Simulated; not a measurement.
# CO (triplet): from Hartree-Fock to the top rungs at distance O1–C2 = 0.935 Å, 6-31G

How much of the correlation energy of CO (triplet) does each wave-function method recover here?

Computed with an electronic-structure code, Gaussian basis. Level: 6-31G, core rule «outside noble gas», up to 2 orbitals frozen.

The runs, in order: UHF; CCSD(T) on ROHF; CCSD(T) on UHF; BCCD(T) on ROHF; CISD as a restricted active space (open shells left free, so some higher excitations enter); CCSDT(Q) on ROHF; CCSDT(Q) on UHF; CISDTQ; CCSDTQ on ROHF; CCSDTQ on UHF; CASSCF and MRCISD+Q, 4 electrons in 4 orbitals; CASSCF and NEVPT2, 4 electrons in 4 orbitals; CASSCF and MRCISD+Q, 10 electrons in 8 orbitals; CASSCF and NEVPT2, 10 electrons in 8 orbitals; Full CI.

22 further runs of the same task are left out: 1 for a known fault of the program, 16 that didn't finish, 5 set aside as unsound or not needed. Runs told in other sessions of the task aren't counted.

### 1 What is computed

The geometry derives from a PBE0/def2-TZVP stationary point (not a proven minimum). One bond is set to the value named and the two fragments are kept rigid.

2 atoms, charge 0, spin multiplicity 3.

Atoms are counted from 1 here; the program's logs count them from 0.

Bond lengths: O1–C2 0.935 Å.

In the tables R marks a restricted open-shell determinant and U an unrestricted one; 'pair' is the active space of 4 electrons in 4 orbitals; 'valence' is the active space of 10 electrons in 8 orbitals; energies count from the table's Hartree-Fock row.

### 2 UHF

Contents of in.yaml:

```yaml
crystal:
  periodic: [false, false, false]
  atoms:
    - {symbol: O, position_ang: [0.000000, 0.000000, 0.000000]}
    - {symbol: C, position_ang: [0.000000, 0.000000, 0.935000]}
basis:
  gaussian: {orbitals: 6-31G}
magnetization: {spin_polarized: true, initial_magnetization: 2}
hamiltonian: {xc: hf}
output: {orbitals: {seedname: orbitals}}
```

Command:

```sh
$ dft run in.yaml --threads 1 --pin off --events-out ev --progress --plain --max-ram 2393MiB
```

Log:

```text
Functional definition: HF
  name "HF"
  cite "Fock, Z. Phys. 61, 126 (1930) doi:10.1007/BF01340294"
  parent pbe
  exchange = exact_x
  correlation = 0
207 factors; integrals over basis functions are off by at most 1.2e-4 eV
mean field evaluation 1: about -3052.5388 eV, gradient 1.8e1 eV
mean field evaluation 2: about -3052.5664 eV, gradient 1.8e1 eV
mean field evaluation 4: about -3054.3674 eV, gradient 3.4e0 eV
mean field evaluation 8: about -3054.6044 eV, gradient 8.0e-2 eV
mean field evaluation 16: about -3054.3735 eV, gradient 3.4e0 eV
mean field -3054.60511025 eV, -112.2546673160 hartree, gradient 9.7e-6 eV, S^2 2.025324; 0 other end points of the search recorded, 0 dependent functions left out
reference -3054.60511025 eV, -112.2546673160 hartree; 8, 6 occupied and 10, 12 virtual orbitals, 207 factors
Total energy: -3054.60511025 eV, -112.2546673160 hartree
```

It took 0.09 s on 1 thread of Arm Neoverse V1, shared host.

From the report: ⟨S²⟩ of the determinant 2.025 (pure triplet: 2.00).

### 3 CCSD(T) on ROHF

Contents of in.yaml:

```yaml
crystal:
  periodic: [false, false, false]
  atoms:
    - {symbol: O, position_ang: [0.000000, 0.000000, 0.000000]}
    - {symbol: C, position_ang: [0.000000, 0.000000, 0.935000]}
basis:
  gaussian: {orbitals: 6-31G}
magnetization: {spin_polarized: false, initial_magnetization: 2}
correlation: {method: ccsd_t, electrons: outside_noble_gas}
```

The command is unchanged.

Log, shortened:

```text
Functional definition: HF
  name "HF"
  cite "Fock, Z. Phys. 61, 126 (1930) doi:10.1007/BF01340294"
  parent pbe
[...]
207 factors; integrals over basis functions are off by at most 1.2e-4 eV
[...]
mean field -3054.47926932 eV, -112.2500427471 hartree, gradient 1.3e-6 eV, S^2 2.000000; 2 other end points of the search recorded, 0 dependent functions left out
2 core orbitals not correlated: weight in the atoms' cores, before any rotation towards them, 1.000 or more for the frozen orbitals, at most 0.000 for the correlated occupied ones
reference -3054.47926932 eV, -112.2500427471 hartree; 6, 4 occupied and 10, 12 virtual orbitals, 207 factors
second order -3.96699826 eV of doubles, -0.05019470 eV of singles
cycle   1  -4.08202541 eV  change   -6.3e-2 eV  update   5.0e-2
[...]
cycle  10  -4.25626541 eV  change    1.9e-6 eV  update   9.1e-6
perturbative correction -0.07217671 eV, -0.0026524450 hartree
Total energy: -3058.80771144 eV, -112.4091100611 hartree
```

Wall time 0.36 s (1 thread of Arm Neoverse V1, shared host).

From the report: correlation -4.3284 eV; T1 0.019; largest double amplitude 0.08.

### 4 CCSD(T) on UHF

Changes to in.yaml since step 3:

```diff
@@ -7,3 +7,3 @@
   gaussian: {orbitals: 6-31G}
-magnetization: {spin_polarized: false, initial_magnetization: 2}
+magnetization: {spin_polarized: true, initial_magnetization: 2}
 correlation: {method: ccsd_t, electrons: outside_noble_gas}
```

Launched as before.

Log, shortened:

```text
Functional definition: HF
  name "HF"
  cite "Fock, Z. Phys. 61, 126 (1930) doi:10.1007/BF01340294"
  parent pbe
[...]
207 factors; integrals over basis functions are off by at most 1.2e-4 eV
[...]
mean field -3054.60511025 eV, -112.2546673160 hartree, gradient 5.6e-6 eV, S^2 2.025324; 2 other end points of the search recorded, 0 dependent functions left out
2 core orbitals not correlated: weight in the atoms' cores, before any rotation towards them, 1.000 or more for the frozen orbitals, at most 0.000 for the correlated occupied ones
reference -3054.60511025 eV, -112.2546673160 hartree; 6, 4 occupied and 10, 12 virtual orbitals, 207 factors
second order -3.88563865 eV of doubles, -0.00000000 eV of singles
cycle   1  -3.95138782 eV  change   -6.6e-2 eV  update   4.9e-2
[...]
cycle  10  -4.13427350 eV  change    7.2e-8 eV  update   1.0e-5
perturbative correction -0.06898373 eV, -0.0025351053 hartree
Total energy: -3058.80836747 eV, -112.4091341699 hartree
```

Run time: 0.36 s. Hardware: 1 thread of Arm Neoverse V1, shared host.

From the report: ⟨S²⟩ of the determinant 2.025 (pure triplet: 2.00); correlation -4.2033 eV; T1 0.015; largest double amplitude 0.08.

### 5 BCCD(T) on ROHF

Contents of in.yaml:

```yaml
crystal:
  periodic: [false, false, false]
  atoms:
    - {symbol: O, position_ang: [0.000000, 0.000000, 0.000000]}
    - {symbol: C, position_ang: [0.000000, 0.000000, 0.935000]}
basis:
  gaussian: {orbitals: 6-31G}
magnetization: {spin_polarized: false, initial_magnetization: 2}
correlation: {method: bccd_t, electrons: outside_noble_gas}
```

The command is unchanged.

Log, shortened:

```text
Functional definition: HF
  name "HF"
  cite "Fock, Z. Phys. 61, 126 (1930) doi:10.1007/BF01340294"
  parent pbe
[...]
207 factors; integrals over basis functions are off by at most 1.2e-4 eV
[...]
mean field -3054.47926932 eV, -112.2500427471 hartree, gradient 1.3e-6 eV, S^2 2.000000; 2 other end points of the search recorded, 0 dependent functions left out
2 core orbitals not correlated: weight in the atoms' cores, before any rotation towards them, 1.000 or more for the frozen orbitals, at most 0.000 for the correlated occupied ones
reference -3054.47926932 eV, -112.2500427471 hartree; 6, 4 occupied and 10, 12 virtual orbitals, 207 factors
second order -3.96699826 eV of doubles, -0.05019470 eV of singles
cycle   1  -4.09806778 eV  change   -7.9e-2 eV  update   5.1e-2
[...]
cycle  10  -4.24760477 eV  change    1.4e-6 eV  update   8.7e-6
perturbative correction -0.08079874 eV, -0.0029692988 hartree
Total energy: -3058.80767283 eV, -112.4091086422 hartree
```

Run time: 0.48 s. Hardware: 1 thread of Arm Neoverse V1, shared host.

From the report: correlation -4.3284 eV; largest double amplitude 0.08.

### 6 CISD as a restricted active space (open shells left free, so some higher excitations enter)

Changes to in.yaml since step 5:

```diff
@@ -8,2 +8,2 @@
 magnetization: {spin_polarized: false, initial_magnetization: 2}
-correlation: {method: bccd_t, electrons: outside_noble_gas}
+correlation: {active_space: {ras: {orbitals: [4, 2, 10], electrons: 10, max_holes: 2, max_particles: 2}, fixed_orbitals: true}}
```

Launched as before.

Log:

```text
Functional definition: HF
  name "HF"
  cite "Fock, Z. Phys. 61, 126 (1930) doi:10.1007/BF01340294"
  parent pbe
  exchange = exact_x
  correlation = 0
207 factors; integrals over basis functions are off by at most 1.2e-4 eV
mean field evaluation 1: about -3052.4065 eV, gradient 2.5e1 eV
mean field evaluation 2: about -3052.4316 eV, gradient 2.5e1 eV
mean field evaluation 4: about -3054.4252 eV, gradient 3.6e0 eV
mean field evaluation 8: about -3054.4793 eV, gradient 7.5e-4 eV
mean field evaluation 16: about -3054.4865 eV, gradient 7.2e-3 eV
mean field -3054.47926932 eV, -112.2500427471 hartree, gradient 1.3e-6 eV, S^2 2.000000; 2 other end points of the search recorded, 0 dependent functions left out
reference -3054.47926932 eV, -112.2500427471 hartree; 8, 6 occupied and 10, 12 virtual orbitals, 207 factors
state -3058.56343977 eV, -112.4001332428 hartree
Total energy: -3058.56343977 eV, -112.4001332428 hartree
```

Run time: 0.66 s. Hardware: 1 thread of Arm Neoverse V1, shared host.

From the report: 3,922 determinants.

### 7 CCSDT(Q) on ROHF

Changes to in.yaml since step 6:

```diff
@@ -8,2 +8,2 @@
 magnetization: {spin_polarized: false, initial_magnetization: 2}
-correlation: {active_space: {ras: {orbitals: [4, 2, 10], electrons: 10, max_holes: 2, max_particles: 2}, fixed_orbitals: true}}
+correlation: {method: ccsdt_q, electrons: outside_noble_gas}
```

Same command.

Log, shortened:

```text
Functional definition: HF
  name "HF"
  cite "Fock, Z. Phys. 61, 126 (1930) doi:10.1007/BF01340294"
  parent pbe
[...]
340 factors; integrals over basis functions are off by at most 6.1e-8 eV
[...]
mean field -3054.47933622 eV, -112.2500452057 hartree, gradient 1.3e-6 eV, S^2 2.000000; 2 other end points of the search recorded, 0 dependent functions left out
2 core orbitals not correlated: weight in the atoms' cores, before any rotation towards them, 1.000 or more for the frozen orbitals, at most 0.000 for the correlated occupied ones
reference -3054.47933622 eV, -112.2500452057 hartree; 6, 4 occupied and 10, 12 virtual orbitals, 340 factors
second order -3.96706472 eV of doubles, -0.05019526 eV of singles
cycle   1  -4.08207751 eV  change   -6.3e-2 eV  update   5.5e-2
[...]
cycle  14  -4.33764426 eV  change   -7.5e-7 eV  update   6.5e-7
perturbative correction -0.01095887 eV, -0.0004027310 hartree
Total energy: -3058.82793935 eV, -112.4098534230 hartree
```

It took 3.4 s on 1 thread of Arm Neoverse V1, shared host.

From the report: correlation -4.3486 eV; T1 0.018; largest double amplitude 0.08.

### 8 CCSDT(Q) on UHF

Changes to in.yaml since step 7:

```diff
@@ -7,3 +7,3 @@
   gaussian: {orbitals: 6-31G}
-magnetization: {spin_polarized: false, initial_magnetization: 2}
+magnetization: {spin_polarized: true, initial_magnetization: 2}
 correlation: {method: ccsdt_q, electrons: outside_noble_gas}
```

The command is unchanged.

Log, shortened:

```text
Functional definition: HF
  name "HF"
  cite "Fock, Z. Phys. 61, 126 (1930) doi:10.1007/BF01340294"
  parent pbe
[...]
340 factors; integrals over basis functions are off by at most 6.1e-8 eV
[...]
mean field -3054.60517802 eV, -112.2546698065 hartree, gradient 5.6e-6 eV, S^2 2.025324; 2 other end points of the search recorded, 0 dependent functions left out
2 core orbitals not correlated: weight in the atoms' cores, before any rotation towards them, 1.000 or more for the frozen orbitals, at most 0.000 for the correlated occupied ones
reference -3054.60517802 eV, -112.2546698065 hartree; 6, 4 occupied and 10, 12 virtual orbitals, 340 factors
second order -3.88570390 eV of doubles, -0.00000000 eV of singles
cycle   1  -3.95143874 eV  change   -6.6e-2 eV  update   5.3e-2
[...]
cycle  14  -4.21227284 eV  change    1.9e-8 eV  update   6.8e-7
perturbative correction -0.01100476 eV, -0.0004044173 hartree
Total energy: -3058.82845561 eV, -112.4098723954 hartree
```

Run time: 3 s. Hardware: 1 thread of Arm Neoverse V1, shared host.

From the report: ⟨S²⟩ of the determinant 2.025 (pure triplet: 2.00); correlation -4.2233 eV; T1 0.014; largest double amplitude 0.08.

### 9 CISDTQ

Contents of in.yaml:

```yaml
crystal:
  periodic: [false, false, false]
  atoms:
    - {symbol: O, position_ang: [0.000000, 0.000000, 0.000000]}
    - {symbol: C, position_ang: [0.000000, 0.000000, 0.935000]}
basis:
  gaussian: {orbitals: 6-31G}
magnetization: {spin_polarized: false, initial_magnetization: 2}
correlation: {active_space: {ras: {orbitals: [4, 2, 10], electrons: 10, max_holes: 4, max_particles: 4}, fixed_orbitals: true}}
```

Same command.

Log:

```text
Functional definition: HF
  name "HF"
  cite "Fock, Z. Phys. 61, 126 (1930) doi:10.1007/BF01340294"
  parent pbe
  exchange = exact_x
  correlation = 0
207 factors; integrals over basis functions are off by at most 1.2e-4 eV
mean field evaluation 1: about -3052.4065 eV, gradient 2.5e1 eV
mean field evaluation 2: about -3052.4316 eV, gradient 2.5e1 eV
mean field evaluation 4: about -3054.4252 eV, gradient 3.6e0 eV
mean field evaluation 8: about -3054.4793 eV, gradient 7.5e-4 eV
mean field evaluation 16: about -3054.4865 eV, gradient 7.2e-3 eV
mean field -3054.47926932 eV, -112.2500427471 hartree, gradient 1.3e-6 eV, S^2 2.000000; 2 other end points of the search recorded, 0 dependent functions left out
reference -3054.47926932 eV, -112.2500427471 hartree; 8, 6 occupied and 10, 12 virtual orbitals, 207 factors
state -3058.82073751 eV, -112.4095887603 hartree
Total energy: -3058.82073751 eV, -112.4095887603 hartree
```

It took 5.5 s on 1 thread of Arm Neoverse V1, shared host.

From the report: 322,600 determinants.

### 10 CCSDTQ on ROHF

Changes to in.yaml since step 9:

```diff
@@ -8,2 +8,2 @@
 magnetization: {spin_polarized: false, initial_magnetization: 2}
-correlation: {active_space: {ras: {orbitals: [4, 2, 10], electrons: 10, max_holes: 4, max_particles: 4}, fixed_orbitals: true}}
+correlation: {method: ccsdtq, electrons: outside_noble_gas}
```

Same command.

Log, shortened:

```text
Functional definition: HF
  name "HF"
  cite "Fock, Z. Phys. 61, 126 (1930) doi:10.1007/BF01340294"
  parent pbe
[...]
340 factors; integrals over basis functions are off by at most 6.1e-8 eV
[...]
mean field -3054.47933622 eV, -112.2500452057 hartree, gradient 1.3e-6 eV, S^2 2.000000; 2 other end points of the search recorded, 0 dependent functions left out
2 core orbitals not correlated: weight in the atoms' cores, before any rotation towards them, 1.000 or more for the frozen orbitals, at most 0.000 for the correlated occupied ones
reference -3054.47933622 eV, -112.2500452057 hartree; 6, 4 occupied and 10, 12 virtual orbitals, 340 factors
second order -3.96706472 eV of doubles, -0.05019526 eV of singles
cycle   1  -4.08207751 eV  change   -6.3e-2 eV  update   5.5e-2
[...]
cycle  16  -4.34802452 eV  change   -1.6e-7 eV  update   2.4e-7
Total energy: -3058.82736074 eV, -112.4098321597 hartree
```

Wall time 32 s (1 thread of Arm Neoverse V1, shared host); peak memory 0.37 GiB.

From the report: correlation -4.3480 eV; T1 0.018; largest double amplitude 0.08.

### 11 CCSDTQ on UHF

Changes to in.yaml since step 10:

```diff
@@ -7,3 +7,3 @@
   gaussian: {orbitals: 6-31G}
-magnetization: {spin_polarized: false, initial_magnetization: 2}
+magnetization: {spin_polarized: true, initial_magnetization: 2}
 correlation: {method: ccsdtq, electrons: outside_noble_gas}
```

The command is unchanged.

Log, shortened:

```text
Functional definition: HF
  name "HF"
  cite "Fock, Z. Phys. 61, 126 (1930) doi:10.1007/BF01340294"
  parent pbe
[...]
340 factors; integrals over basis functions are off by at most 6.1e-8 eV
[...]
mean field -3054.60517802 eV, -112.2546698065 hartree, gradient 5.6e-6 eV, S^2 2.025324; 2 other end points of the search recorded, 0 dependent functions left out
2 core orbitals not correlated: weight in the atoms' cores, before any rotation towards them, 1.000 or more for the frozen orbitals, at most 0.000 for the correlated occupied ones
reference -3054.60517802 eV, -112.2546698065 hartree; 6, 4 occupied and 10, 12 virtual orbitals, 340 factors
second order -3.88570390 eV of doubles, -0.00000000 eV of singles
cycle   1  -3.95143874 eV  change   -6.6e-2 eV  update   5.3e-2
[...]
cycle  16  -4.22246355 eV  change   -3.4e-7 eV  update   4.3e-7
Total energy: -3058.82764157 eV, -112.4098424798 hartree
```

Run time: 32 s. Hardware: 1 thread of Arm Neoverse V1, shared host; peak memory 0.37 GiB.

From the report: ⟨S²⟩ of the determinant 2.025 (pure triplet: 2.00); correlation -4.2225 eV; T1 0.014; largest double amplitude 0.08.

### 12 CASSCF and MRCISD+Q, 4 electrons in 4 orbitals

Contents of in.yaml:

```yaml
crystal:
  periodic: [false, false, false]
  atoms:
    - {symbol: O, position_ang: [0.000000, 0.000000, 0.000000]}
    - {symbol: C, position_ang: [0.000000, 0.000000, 0.935000]}
basis:
  gaussian: {orbitals: 6-31G}
magnetization: {spin_polarized: false, initial_magnetization: 2}
correlation: {method: fic_mrcisd_q, electrons: outside_noble_gas, active_space: {window: {electrons: 4, orbitals: 4}}}
```

Launched as before.

Log, shortened:

```text
Functional definition: HF
  name "HF"
  cite "Fock, Z. Phys. 61, 126 (1930) doi:10.1007/BF01340294"
  parent pbe
[...]
207 factors; integrals over basis functions are off by at most 1.2e-4 eV
[...]
mean field -3054.47926932 eV, -112.2500427471 hartree, gradient 1.3e-6 eV, S^2 2.000000; 2 other end points of the search recorded, 0 dependent functions left out
reference -3054.47926932 eV, -112.2500427471 hartree; 8, 6 occupied and 10, 12 virtual orbitals, 207 factors
state -3055.24128125 eV, -112.2780461688 hartree
contracted CI cycle   1: correlation 0.00000000 eV, 0.0000000000 hartree, residual 1.85e1 eV
contracted CI cycle   2: correlation -3.24407815 eV, -0.1192176730 hartree, residual 3.07e0 eV
contracted CI cycle   3: correlation -3.37446224 eV, -0.1240092000 hartree, residual 7.44e-1 eV
contracted CI cycle   4: correlation -3.38305620 eV, -0.1243250222 hartree, residual 2.10e-1 eV
contracted CI cycle   5: correlation -3.38395337 eV, -0.1243579926 hartree, residual 9.54e-2 eV
contracted CI cycle   6: correlation -3.38411937 eV, -0.1243640930 hartree, residual 3.85e-2 eV
contracted CI cycle   7: correlation -3.38415209 eV, -0.1243652956 hartree, residual 1.60e-2 eV
contracted CI cycle   8: correlation -3.38415702 eV, -0.1243654767 hartree, residual 5.82e-3 eV
contracted CI cycle   9: correlation -3.38415753 eV, -0.1243654954 hartree, residual 1.53e-3 eV
state -3055.24128125 eV, -112.2780461688 hartree; corrected -3058.76593656 eV, -112.4075748625 hartree
Total energy: -3058.76593656 eV, -112.4075748625 hartree
```

Wall time 0.51 s (1 thread of Arm Neoverse V1, shared host).

From the report: 10 determinants; active occupations 1.96, 1.00, 1.00, 0.04.

### 13 CASSCF and NEVPT2, 4 electrons in 4 orbitals

Contents of in.yaml:

```yaml
crystal:
  periodic: [false, false, false]
  atoms:
    - {symbol: O, position_ang: [0.000000, 0.000000, 0.000000]}
    - {symbol: C, position_ang: [0.000000, 0.000000, 0.935000]}
basis:
  gaussian: {orbitals: 6-31G}
magnetization: {spin_polarized: false, initial_magnetization: 2}
correlation: {method: sc_nevpt2, electrons: outside_noble_gas, active_space: {window: {electrons: 4, orbitals: 4}}}
```

The command is unchanged.

Log:

```text
Functional definition: HF
  name "HF"
  cite "Fock, Z. Phys. 61, 126 (1930) doi:10.1007/BF01340294"
  parent pbe
  exchange = exact_x
  correlation = 0
207 factors; integrals over basis functions are off by at most 1.2e-4 eV
mean field evaluation 1: about -3052.4065 eV, gradient 2.5e1 eV
mean field evaluation 2: about -3052.4316 eV, gradient 2.5e1 eV
mean field evaluation 4: about -3054.4252 eV, gradient 3.6e0 eV
mean field evaluation 8: about -3054.4793 eV, gradient 7.5e-4 eV
mean field evaluation 16: about -3054.4865 eV, gradient 7.2e-3 eV
mean field -3054.47926932 eV, -112.2500427471 hartree, gradient 1.3e-6 eV, S^2 2.000000; 2 other end points of the search recorded, 0 dependent functions left out
reference -3054.47926932 eV, -112.2500427471 hartree; 8, 6 occupied and 10, 12 virtual orbitals, 207 factors
state -3055.24128125 eV, -112.2780461688 hartree
state -3055.24128125 eV, -112.2780461688 hartree; corrected -3058.61474773 eV, -112.4020187754 hartree
Total energy: -3058.61474773 eV, -112.4020187754 hartree
```

Run time: 0.21 s. Hardware: 1 thread of Arm Neoverse V1, shared host.

From the report: 10 determinants; active occupations 1.96, 1.00, 1.00, 0.04.

### 14 CASSCF and MRCISD+Q, 10 electrons in 8 orbitals

Contents of in.yaml:

```yaml
crystal:
  periodic: [false, false, false]
  atoms:
    - {symbol: O, position_ang: [0.000000, 0.000000, 0.000000]}
    - {symbol: C, position_ang: [0.000000, 0.000000, 0.935000]}
basis:
  gaussian: {orbitals: 6-31G}
magnetization: {spin_polarized: false, initial_magnetization: 2}
correlation: {method: fic_mrcisd_q, electrons: outside_noble_gas, active_space: {window: {electrons: 10, orbitals: 8}, shells: [{species: C, l: s, shell: 2}, {species: C, l: p, shell: 2}, {species: O, l: s, shell: 2}, {species: O, l: p, shell: 2}]}}
```

The command is unchanged.

Log, shortened:

```text
Functional definition: HF
  name "HF"
  cite "Fock, Z. Phys. 61, 126 (1930) doi:10.1007/BF01340294"
  parent pbe
[...]
340 factors; integrals over basis functions are off by at most 6.1e-8 eV
[...]
mean field -3054.47933622 eV, -112.2500452057 hartree, gradient 1.3e-6 eV, S^2 2.000000; 2 other end points of the search recorded, 0 dependent functions left out
reference -3054.47933622 eV, -112.2500452057 hartree; 8, 6 occupied and 10, 12 virtual orbitals, 340 factors
state -3056.47268933 eV, -112.3232995812 hartree
contracted CI cycle   1: correlation 0.00000000 eV, 0.0000000000 hartree, residual 1.45e1 eV
contracted CI cycle   2: correlation -2.17663054 eV, -0.0799896970 hartree, residual 2.81e0 eV
contracted CI cycle   3: correlation -2.26275836 eV, -0.0831548361 hartree, residual 6.39e-1 eV
contracted CI cycle   4: correlation -2.26763558 eV, -0.0833340704 hartree, residual 1.47e-1 eV
contracted CI cycle   5: correlation -2.26787873 eV, -0.0833430061 hartree, residual 3.00e-2 eV
contracted CI cycle   6: correlation -2.26788882 eV, -0.0833433769 hartree, residual 5.70e-3 eV
contracted CI cycle   7: correlation -2.26788922 eV, -0.0833433916 hartree, residual 1.09e-3 eV
state -3056.47268933 eV, -112.3232995812 hartree; corrected -3058.80555954 eV, -112.4090309801 hartree
Total energy: -3058.80555954 eV, -112.4090309801 hartree
Checks for a lower state left out: starts, orbital_swaps
```

It took 2.7 s on 1 thread of Arm Neoverse V1, shared host.

From the report: 784 determinants; active occupations 2.00, 1.99, 1.99, 1.96, 1.01, 1.00, 0.05, 0.01.

(Part 1 of 2 ends here.)
